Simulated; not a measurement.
# CHP₂ (quartet): one geometry, many settings at a displaced geometry (v1)

Aim: run CHP₂ (quartet) at one geometry under a spread of methods and options, and see what each costs and gives.

Program: an electronic-structure code, Gaussian basis. Level of theory: the settings change from run to run. These are calculated values, not measurements.

24 further runs of the same task are left out: 2 for a known fault of the program, 12 that didn't finish, 10 set aside as unsound or not needed.

### 1 What is computed

The geometry is a PBE0/def2-TZVP stationary point (not a proven minimum) with its atoms shifted at random (size 0.040 Å).

4 atoms, charge 0, spin multiplicity 4.

Atoms are counted from 1 here; the program's logs count them from 0.

Bond lengths: C1–P2 1.637 Å, C1–H4 1.065 Å, P2–P3 2.137 Å. Angles: P2–C1–H4 143.2°, C1–P2–P3 106.4°.

Coordinates:

```xyz
4
charge 0, multiplicity 4
C    -0.01838   -0.77329    1.62347
P    -0.01921    0.53805    0.64404
P     0.02875   -0.20319   -1.35957
H    -0.07403   -1.07580    2.64285
```

### 2 BCCD(T) on UHF/6-31G

in.yaml

```yaml
crystal:
  periodic: [false, false, false]
  atoms:
    - {symbol: C, position_ang: [-0.018381, -0.773290, 1.623474]}
    - {symbol: P, position_ang: [-0.019214, 0.538053, 0.644037]}
    - {symbol: P, position_ang: [0.028750, -0.203185, -1.359574]}
    - {symbol: H, position_ang: [-0.074027, -1.075805, 2.642850]}
basis:
  gaussian: {orbitals: 6-31G, fitting: {mean_field: def2-universal-jkfit}}
magnetization: {spin_polarized: true, initial_magnetization: 3}
correlation: {method: bccd_t, electrons: outside_noble_gas, diis_vectors: 12}
```

On the command line:

```bash
> dft run in.yaml --threads 1 --pin off --events-out ev --progress --plain --max-ram 2393MiB
```

Standard output, cut to the lines that bear on the results:

```text
Functional definition: HF
  name "HF"
  cite "Fock, Z. Phys. 61, 126 (1930) doi:10.1007/BF01340294"
  parent pbe
[...]
349 factors; integrals over basis functions are off by at most 3.7e-2 eV
[...]
mean field -19584.53733647 eV, -719.7184722391 hartree, gradient 1.7e-6 eV, S^2 4.194705; 2 other end points of the search recorded, 0 dependent functions left out
determinant -19584.53733647 eV, -719.7184722391 hartree, with singles and doubles -19589.12296034 eV, -719.8869908080 hartree
determinant -19581.33174609 eV, -719.6006689654 hartree, with singles and doubles -19586.41986986 eV, -719.7876540650 hartree
11 core orbitals not correlated: weight in the atoms' cores, before any rotation towards them, 1.000 or more for the frozen orbitals, at most 0.000 for the correlated occupied ones
reference -19584.53733647 eV, -719.7184722391 hartree; 9, 6 occupied and 17, 20 virtual orbitals, 349 factors
second order -3.50244570 eV of doubles, -0.00000000 eV of singles
cycle   1  -4.56396425 eV  change    2.2e-2 eV  update   3.3e-2
[...]
cycle  13  -4.55414688 eV  change    3.2e-6 eV  update   6.9e-6
perturbative correction -0.20484078 eV, -0.0075277597 hartree
Total energy: -19589.29632412 eV, -719.8933618096 hartree
```

It took 1.9 s on 1 thread of Arm Neoverse V1, shared host.

From the report: ⟨S²⟩ of the determinant 4.195 (pure quartet: 3.75); correlation -4.7590 eV; largest double amplitude 0.11.

### 3 CCSD(T)/cc-pVDZ

Changes to in.yaml since step 2:

```diff
@@ -8,4 +8,5 @@
 basis:
-  gaussian: {orbitals: 6-31G, fitting: {mean_field: def2-universal-jkfit}}
+  gaussian: {orbitals: cc-pVDZ}
 magnetization: {spin_polarized: true, initial_magnetization: 3}
-correlation: {method: bccd_t, electrons: outside_noble_gas, diis_vectors: 12}
+hamiltonian: {xc: {name: PBE}, pseudopotentials: {relativity: scalar}}
+correlation: {method: ccsd_t, electrons: outside_noble_gas}
```

The command is unchanged.

Standard output, cut to the lines that bear on the results:

```text
Functional definition: PBE
  name "PBE"
  cite "Perdew, Burke & Ernzerhof, Phys. Rev. Lett. 77, 3865 (1996) doi:10.1103/PhysRevLett.77.3865"
  parent pbe
[...]
561 factors; integrals over basis functions are off by at most 1.0e-3 eV
[...]
mean field -19656.77065673 eV, -722.3729977971 hartree, gradient 6.8e-6 eV, S^2 3.786010; 0 other end points of the search recorded, 0 dependent functions left out
11 core orbitals not correlated: weight in the atoms' cores, before any rotation towards them, 1.000 or more for the frozen orbitals, at most 0.000 for the correlated occupied ones
reference -19626.55377970 eV, -721.2625480481 hartree; 9, 6 occupied and 35, 38 virtual orbitals, 561 factors
second order -8.99435569 eV of doubles, -0.53610734 eV of singles
cycle   1  -9.38928632 eV  change    1.4e-1 eV  update   1.1e-1
[...]
cycle  14  -9.90100783 eV  change    3.2e-6 eV  update   5.8e-6
perturbative correction -0.48505983 eV, -0.0178256201 hartree
Total energy: -19636.93984736 eV, -721.6442289947 hartree
Relativity: scalar
```

It took 4.5 s on 1 thread of Arm Neoverse V1, shared host.

From the report: ⟨S²⟩ of the determinant 3.786 (pure quartet: 3.75); correlation -10.3861 eV; T1 0.024; largest double amplitude 0.09. The orbitals are Kohn-Sham ones, so correlation energy and T1 don't compare with those on Hartree-Fock orbitals.

### 4 NEVPT2(3,4)/6-31G

in.yaml

```yaml
crystal:
  periodic: [false, false, false]
  atoms:
    - {symbol: C, position_ang: [-0.018381, -0.773290, 1.623474]}
    - {symbol: P, position_ang: [-0.019214, 0.538053, 0.644037]}
    - {symbol: P, position_ang: [0.028750, -0.203185, -1.359574]}
    - {symbol: H, position_ang: [-0.074027, -1.075805, 2.642850]}
basis:
  gaussian: {orbitals: 6-31G}
magnetization: {spin_polarized: false, initial_magnetization: 3}
correlation: {method: sc_nevpt2, electrons: all, active_space: {window: {electrons: 3, orbitals: 4}, states: [{multiplicity: 4, weights: [0.5, 1]}]}}
accuracy: high
```

The command is unchanged.

Standard output:

```text
Functional definition: HF
  name "HF"
  cite "Fock, Z. Phys. 61, 126 (1930) doi:10.1007/BF01340294"
  parent pbe
  exchange = exact_x
  correlation = 0
823 factors; integrals over basis functions are off by at most 4.3e-9 eV
mean field evaluation 1: about -19581.9986 eV, gradient 1.3e1 eV
mean field evaluation 2: about -19582.0058 eV, gradient 1.3e1 eV
mean field evaluation 4: about -19583.4421 eV, gradient 3.1e0 eV
mean field evaluation 8: about -19583.6841 eV, gradient 1.8e-1 eV
mean field evaluation 16: about -19581.9514 eV, gradient 1.6e1 eV
mean field -19583.68448771 eV, -719.6871306251 hartree, gradient 2.4e-8 eV, S^2 3.750000; 3 other end points of the search recorded, 0 dependent functions left out
reference -19583.68448771 eV, -719.6871306251 hartree; 20, 17 occupied and 17, 20 virtual orbitals, 823 factors
state -19583.42908635 eV, -719.6777447983 hartree
state -19581.11461801 eV, -719.5926896558 hartree
state -19583.42908635 eV, -719.6777447983 hartree; corrected -19588.52024431 eV, -719.8648414024 hartree
state -19581.11461801 eV, -719.5926896558 hartree; corrected -19585.75675216 eV, -719.7632849391 hartree
Total energy: -19586.67791621 eV, -719.7971370936 hartree
```

Run time: 1.5 s. Hardware: 1 thread of Arm Neoverse V1, shared host.

From the report: 4 determinants; active occupations (of the averaged states) 1.00, 1.00, 0.67, 0.33.

### 5 HF/cc-pVDZ

in.yaml

```yaml
crystal:
  periodic: [false, false, false]
  atoms:
    - {symbol: C, position_ang: [-0.018381, -0.773290, 1.623474]}
    - {symbol: P, position_ang: [-0.019214, 0.538053, 0.644037]}
    - {symbol: P, position_ang: [0.028750, -0.203185, -1.359574]}
    - {symbol: H, position_ang: [-0.074027, -1.075805, 2.642850]}
basis:
  gaussian: {orbitals: cc-pVDZ}
magnetization: {spin_polarized: true, initial_magnetization: 3}
hamiltonian: {xc: hf, pseudopotentials: {relativity: scalar}}
output: {orbitals: {seedname: orbitals}}
```

Launched as before.

Standard output:

```text
Functional definition: HF
  name "HF"
  cite "Fock, Z. Phys. 61, 126 (1930) doi:10.1007/BF01340294"
  parent pbe
  exchange = exact_x
  correlation = 0
561 factors; integrals over basis functions are off by at most 1.0e-3 eV
mean field evaluation 1: about -19624.8182 eV, gradient 1.4e1 eV
mean field evaluation 2: about -19624.8734 eV, gradient 1.4e1 eV
mean field evaluation 4: about -19627.1949 eV, gradient 3.7e0 eV
mean field evaluation 8: about -19627.8092 eV, gradient 7.1e-1 eV
mean field evaluation 16: about -19619.8599 eV, gradient 1.9e1 eV
mean field -19627.83811791 eV, -721.3097466067 hartree, gradient 6.5e-5 eV, S^2 4.158852; 0 other end points of the search recorded, 0 dependent functions left out
reference -19627.83811791 eV, -721.3097466067 hartree; 20, 17 occupied and 35, 38 virtual orbitals, 561 factors
Total energy: -19627.83811791 eV, -721.3097466067 hartree
Relativity: scalar
```

Wall time 0.75 s (1 thread of Arm Neoverse V1, shared host).

From the report: ⟨S²⟩ of the determinant 4.159 (pure quartet: 3.75).

### 6 BCCD/def2-SVP

in.yaml

```yaml
crystal:
  periodic: [false, false, false]
  atoms:
    - {symbol: C, position_ang: [-0.018381, -0.773290, 1.623474]}
    - {symbol: P, position_ang: [-0.019214, 0.538053, 0.644037]}
    - {symbol: P, position_ang: [0.028750, -0.203185, -1.359574]}
    - {symbol: H, position_ang: [-0.074027, -1.075805, 2.642850]}
basis:
  gaussian: {orbitals: def2-SVP}
magnetization: {spin_polarized: false, initial_magnetization: 3}
hamiltonian: {xc: {name: B3LYP}}
correlation: {method: bccd, electrons: outside_noble_gas}
accuracy: high
```

Launched as before.

Standard output, cut to the lines that bear on the results:

```text
Functional definition: B3LYP
  name "B3LYP"
  cite "Stephens, Devlin, Chabalowski & Frisch, J. Phys. Chem. 98, 11623 (1994) doi:10.1021/j100096a001"
  cite "Becke, Phys. Rev. A 38, 3098 (1988) doi:10.1103/PhysRevA.38.3098"
  cite "Lee, Yang & Parr, Phys. Rev. B 37, 785 (1988) doi:10.1103/PhysRevB.37.785"
  cite "Vosko, Wilk & Nusair, Can. J. Phys. 58, 1200 (1980) doi:10.1139/p80-159"
[...]
1065 factors; integrals over basis functions are off by at most 3.7e-9 eV
[...]
mean field -19620.63994495 eV, -721.0452186296 hartree, gradient 9.5e-8 eV, S^2 3.750000; 1 other end points of the search recorded, 0 dependent functions left out
[...]
11 core orbitals not correlated: weight in the atoms' cores, before any rotation towards them, 1.000 or more for the frozen orbitals, at most 0.000 for the correlated occupied ones
reference -19579.35375240 eV, -719.5279790380 hartree; 9, 6 occupied and 35, 38 virtual orbitals, 1065 factors
second order -9.05621925 eV of doubles, -0.60307478 eV of singles
cycle   1  -9.58103537 eV  change    7.8e-2 eV  update   1.2e-1
[...]
cycle  31  -10.10074493 eV  change  -9.7e-10 eV  update   1.3e-9
Total energy: -19589.45449733 eV, -719.8991745676 hartree
```

It took 16 s on 1 thread of Arm Neoverse V1, shared host; peak memory 0.3 GiB.

From the report: correlation -10.1007 eV; largest double amplitude 0.09.

### 7 MP2 on UHF/STO-3G

in.yaml

```yaml
crystal:
  periodic: [false, false, false]
  atoms:
    - {symbol: C, position_ang: [-0.018381, -0.773290, 1.623474]}
    - {symbol: P, position_ang: [-0.019214, 0.538053, 0.644037]}
    - {symbol: P, position_ang: [0.028750, -0.203185, -1.359574]}
    - {symbol: H, position_ang: [-0.074027, -1.075805, 2.642850]}
basis:
  gaussian: {orbitals: STO-3G}
magnetization: {spin_polarized: true, initial_magnetization: 3}
correlation: {method: mp2, electrons: outside_noble_gas}
accuracy: high
scf: {lower_state_search: off}
```

The command is unchanged.

Standard output, cut to the lines that bear on the results:

```text
Functional definition: HF
  name "HF"
  cite "Fock, Z. Phys. 61, 126 (1930) doi:10.1007/BF01340294"
  parent pbe
[...]
432 factors; integrals over basis functions are off by at most 2.9e-9 eV
[...]
mean field -19366.46693161 eV, -711.7045326738 hartree, gradient 1.9e-8 eV, S^2 4.347440; 0 other end points of the search recorded, 0 dependent functions left out
11 core orbitals not correlated: weight in the atoms' cores, before any rotation towards them, 1.000 or more for the frozen orbitals, at most 0.000 for the correlated occupied ones
reference -19366.46693161 eV, -711.7045326738 hartree; 9, 6 occupied and 4, 7 virtual orbitals, 432 factors
second order -1.66573977 eV of doubles, -0.00000000 eV of singles
Total energy: -19368.13267137 eV, -711.7657474811 hartree
Checks for a lower state left out: stability, starts, cluster_reference, orbital_swaps, neighbouring_geometries, increment
```

It took 0.18 s on 1 thread of Arm Neoverse V1, shared host.

From the report: ⟨S²⟩ of the determinant 4.347 (pure quartet: 3.75). The determinant is far from a pure spin state, so its energy mixes those of several spin states (harmless only where they are near-degenerate, as at dissociation).

### 8 MP2 on UHF/cc-pVDZ

Changes to in.yaml since step 7:

```diff
@@ -8,6 +8,7 @@
 basis:
-  gaussian: {orbitals: STO-3G}
+  gaussian: {orbitals: cc-pVDZ}
 magnetization: {spin_polarized: true, initial_magnetization: 3}
-correlation: {method: mp2, electrons: outside_noble_gas}
+correlation: {method: mp2, electrons: valence}
 accuracy: high
 scf: {lower_state_search: off}
+output: {forces: true}
```

The command is unchanged.

Standard output, cut to the lines that bear on the results:

```text
Functional definition: HF
  name "HF"
  cite "Fock, Z. Phys. 61, 126 (1930) doi:10.1007/BF01340294"
  parent pbe
[...]
1162 factors; integrals over basis functions are off by at most 3.3e-9 eV
[...]
mean field -19587.76560899 eV, -719.8371090660 hartree, gradient 4.3e-8 eV, S^2 4.157657; 0 other end points of the search recorded, 0 dependent functions left out
11 core orbitals not correlated: weight in the atoms' cores, before any rotation towards them, 1.000 or more for the frozen orbitals, at most 0.000 for the correlated occupied ones
reference -19587.76560899 eV, -719.8371090660 hartree; 9, 6 occupied and 35, 38 virtual orbitals, 1162 factors
second order -7.36378031 eV of doubles, -0.00000000 eV of singles
[...]
Total energy: -19595.12938930 eV, -720.1077230012 hartree
Atom 0 at    -0.018381    -0.773290     1.623474 Å, force    -0.016722    -0.438326    -0.858022 eV/Å
Atom 1 at    -0.019214     0.538053     0.644037 Å, force    -0.013926     0.958484     0.150129 eV/Å
Atom 2 at     0.028750    -0.203185    -1.359574 Å, force     0.029432    -0.291854    -0.325010 eV/Å
Atom 3 at    -0.074027    -1.075805     2.642850 Å, force     0.001216    -0.228304     1.032903 eV/Å
Dipole moment:    -0.009234    -0.038038     0.145942 e Å
Checks for a lower state left out: starts, cluster_reference, orbital_swaps, neighbouring_geometries, increment
```

Run time: 3.8 s. Hardware: 1 thread of Arm Neoverse V1, shared host.

From the report: ⟨S²⟩ of the determinant 4.158 (pure quartet: 3.75).

### 9 NEVPT2(5,6)/STO-3G

in.yaml

```yaml
crystal:
  periodic: [false, false, false]
  atoms:
    - {symbol: C, position_ang: [-0.018381, -0.773290, 1.623474]}
    - {symbol: P, position_ang: [-0.019214, 0.538053, 0.644037]}
    - {symbol: P, position_ang: [0.028750, -0.203185, -1.359574]}
    - {symbol: H, position_ang: [-0.074027, -1.075805, 2.642850]}
basis:
  gaussian: {orbitals: STO-3G}
magnetization: {spin_polarized: false, initial_magnetization: 3}
correlation: {method: sc_nevpt2, electrons: outside_noble_gas, active_space: {window: {electrons: 5, orbitals: 6}}}
output: {forces: true}
```

Launched as before.

Standard output, cut to the lines that bear on the results:

```text
Functional definition: HF
  name "HF"
  cite "Fock, Z. Phys. 61, 126 (1930) doi:10.1007/BF01340294"
  parent pbe
[...]
268 factors; integrals over basis functions are off by at most 2.7e-5 eV
[...]
mean field -19365.13796133 eV, -711.6556939171 hartree, gradient 6.5e-6 eV, S^2 3.750000; 3 other end points of the search recorded, 0 dependent functions left out
reference -19365.13796133 eV, -711.6556939171 hartree; 20, 17 occupied and 4, 7 virtual orbitals, 268 factors
state -19366.70871871 eV, -711.7134181860 hartree
state -19366.70871871 eV, -711.7134181860 hartree; corrected -19368.55952705 eV, -711.7814341379 hartree
[...]
Total energy: -19368.55952705 eV, -711.7814341379 hartree
Atom 0 at    -0.018381    -0.773290     1.623474 Å, force     0.022808    -0.841450    -1.557038 eV/Å
Atom 1 at    -0.019214     0.538053     0.644037 Å, force    -0.034554     1.398746     0.412376 eV/Å
Atom 2 at     0.028750    -0.203185    -1.359574 Å, force     0.032093    -0.493378    -0.180907 eV/Å
Atom 3 at    -0.074027    -1.075805     2.642850 Å, force    -0.020347    -0.063919     1.325570 eV/Å
Dipole moment:    -0.000892    -0.018882    -0.048558 e Å
```

It took 0.75 s on 1 thread of Arm Neoverse V1, shared host.

From the report: 90 determinants; active occupations 1.81, 1.00, 1.00, 1.00, 0.19, 0.00.

### 10 CCSD(T) on ROHF/cc-pVDZ

Changes to in.yaml since step 9:

```diff
@@ -8,5 +8,4 @@
 basis:
-  gaussian: {orbitals: STO-3G}
+  gaussian: {orbitals: cc-pVDZ}
 magnetization: {spin_polarized: false, initial_magnetization: 3}
-correlation: {method: sc_nevpt2, electrons: outside_noble_gas, active_space: {window: {electrons: 5, orbitals: 6}}}
-output: {forces: true}
+correlation: {method: ccsd_t, electrons: valence}
```

Launched as before.

Standard output, cut to the lines that bear on the results:

```text
Functional definition: HF
  name "HF"
  cite "Fock, Z. Phys. 61, 126 (1930) doi:10.1007/BF01340294"
  parent pbe
[...]
561 factors; integrals over basis functions are off by at most 1.0e-3 eV
[...]
mean field -19586.90770847 eV, -719.8055818034 hartree, gradient 1.3e-6 eV, S^2 3.750000; 9 other end points of the search recorded, 0 dependent functions left out
[...]
determinant -19586.90770847 eV, -719.8055818034 hartree, with singles and doubles -19596.56558855 eV, -720.1605023499 hartree
determinant -19584.18042745 eV, -719.7053560746 hartree, with singles and doubles -19593.86902102 eV, -720.0614053210 hartree
determinant -19584.06579496 eV, -719.7011434081 hartree, with singles and doubles -19593.03645476 eV, -720.0308090754 hartree
determinant -19583.86953201 eV, -719.6939308778 hartree, with singles and doubles -19593.42139518 eV, -720.0449553749 hartree
determinant -19583.59057271 eV, -719.6836793127 hartree, with singles and doubles -19592.98070133 eV, -720.0287601747 hartree
11 core orbitals not correlated: weight in the atoms' cores, before any rotation towards them, 1.000 or more for the frozen orbitals, at most 0.000 for the correlated occupied ones
reference -19586.90770847 eV, -719.8055818034 hartree; 9, 6 occupied and 35, 38 virtual orbitals, 561 factors
second order -8.28851190 eV of doubles, -0.19854974 eV of singles
cycle   1  -9.65762435 eV  change    2.6e-4 eV  update   3.9e-3
[...]
cycle   9  -9.66127823 eV  change   -3.2e-6 eV  update   1.5e-5
perturbative correction -0.43834302 eV, -0.0161088090 hartree
Total energy: -19597.00732973 eV, -720.1767360389 hartree
```

Wall time 8.5 s (1 thread of Arm Neoverse V1, shared host).

From the report: correlation -10.0996 eV; T1 0.051; largest double amplitude 0.10.

### 11 All runs side by side

Where basis and cores are those of an earlier RCCSDT(Q)/cc-pVDZ run (-19597.0948 eV), and the state is the same kind, the miss against it is given.

```csv
level,correlated,functions,energy (eV),from RCCSDT(Q) (meV),time
BCCD(T) on UHF/6-31G,outside noble gas,37,-19589.2963,,1.9 s
"CCSD(T)/cc-pVDZ (on PBE orbitals, relativity set)",outside noble gas,55,-19636.9398,,4.5 s
"NEVPT2(3,4)/6-31G (mean of several states)",all,37,-19586.6779,,1.5 s
HF/cc-pVDZ (relativity set),,55,-19627.8381,,0.75 s
BCCD/def2-SVP (on B3LYP orbitals),outside noble gas,55,-19589.4545,,16 s
MP2 on UHF/STO-3G,outside noble gas,24,-19368.1327,,0.18 s
MP2 on UHF/cc-pVDZ,valence,55,-19595.1294,1965.4,3.8 s
"NEVPT2(5,6)/STO-3G",outside noble gas,24,-19368.5595,,0.75 s
CCSD(T) on ROHF/cc-pVDZ,valence,55,-19597.0073,87.4,8.5 s
```

### 12 Outcome

| quantity | value |
| --- | --- |
| runs | 9 |
| quickest | MP2 on UHF/STO-3G, 0.18 s |
| slowest | BCCD/def2-SVP (on B3LYP orbitals), 16 s |

What this shows: Total energies in different bases, with other cores or another treatment of relativity can't be set against each other. BCCD/def2-SVP (on B3LYP orbitals) took 89 times as long as MP2 on UHF/STO-3G; the jobs differ in more than the method. Among the correlated runs with a miss given, it spans +87 to +1965 meV.
